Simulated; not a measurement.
## Rh: computed property card

Rh:
```
Rh
1.0
    0.00000     1.89009     1.89009
    1.89009     0.00000     1.89009
    1.89009     1.89009     0.00000
Rh
1
Cartesian
  0.00000   0.00000   0.00000
```

Space group Fm-3m (No. 225), fcc (Cu type); conventional cell a = b = c = 3.780 Å, α = β = γ = 90.00°.

Method: PBEsol (plane waves, PAW). Structure relaxed to zero pressure with the same functional. Other levels are named where they apply.

### Cell and energy

Volume per atom: 13.50 Å³
Density: 12.65 g/cm³

### Electronic structure

* **Electronic character**: metallic (no gap)
* **Density of states at the Fermi level**: 1.2 states/eV per atom (mean over ±0.08 eV)

### Mechanics

Bulk modulus (Birch–Murnaghan fit): 295 GPa
Pressure derivative B′: 5.1
Elastic constants (relaxed ions, GPa): C11 = 468, C12 = 209, C44 = 210
Mechanical stability: stable (all eigenvalues of C positive)
Hill bulk and shear moduli: 295 and 173 GPa
Young's modulus: 434 GPa
Poisson's ratio: 0.25
Debye temperature from the elastic constants: 514 K

Measured values beside these (the calculation is for a static lattice, so differences also hold thermal and zero-point effects unless the basis says static lattice):

| quantity | measured | PBEsol | basis and source |
|---|---|---|---|
| a (Å) | 3.794 | 3.780 | static lattice; 0 K; static lattice: zero-point anharmonic expansion removed; as given in Daniel Mejia-Rodriguez, S. B. Trickey, Physical review. B. (2018), arXiv:1807.09216 |
| B₀ (GPa) | 271 | 295 | static lattice; 0 K; corrected for temperature and zero-point phonon effects; as given in H. Levämäki, M. P. J. Punkkinen, K. Kokko et al., Physical Review B (2014), arXiv:1402.3671 |
| C11 (GPa) | 413 | 468 | temperature not stated; as given in Michael J. Mehl, Dimitrios A. Papaconstantopoulos, Physical review. B, Condensed matter (1996), arXiv:mtrl-th/9602003 |
| C12 (GPa) | 194 | 209 | temperature not stated; as given in Michael J. Mehl, Dimitrios A. Papaconstantopoulos, Physical review. B, Condensed matter (1996), arXiv:mtrl-th/9602003 |
| C44 (GPa) | 184 | 210 | temperature not stated; as given in Michael J. Mehl, Dimitrios A. Papaconstantopoulos, Physical review. B, Condensed matter (1996), arXiv:mtrl-th/9602003 |

The cell was relaxed with PBEsol under the symmetry of its start. No spin polarisation was allowed. As this level gives no gap, shear constants depend on the k-mesh and smearing (Fermi–Dirac, 0.1 eV here). On the denser mesh and wider smearing of the elastic run this cell carries a stress of 0.4 GPa. Scalar-relativistic: spin–orbit coupling is off unless named, which matters more the heavier the elements.

Potentials: the earlier of the program's two PAW sets. The files were generated under PBE; for other functionals the program regenerates the frozen cores, and for LDA and PBEsol the local potential too.
